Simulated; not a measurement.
Task: C (graphite, space group No. 194) is relaxed with r²SCAN+D4 in a plane-wave PAW code. What lattice parameters of the conventional cell result?

Result: a = 2.453 Å, c = 6.769 Å.

Task: Is it a metal or does it have a gap at this level?

Result: No gap at this level.

Measured, for comparison: c (Å) 6.670 [0 K or low temperature; as given in Kristian Berland, Øyvind Borck, Per Hyldgaard, Computer Physics Communications (2010), arXiv:1007.3305] against 6.769. The calculation is for a static lattice.

Space group P6_3/mmc (graphite). The cell was relaxed with r²SCAN+D4 under the symmetry of its start.

Potentials: the earlier of the program's two PAW sets. The files were generated under PBE; for other functionals the program regenerates the frozen cores, and for LDA and PBEsol the local potential too.
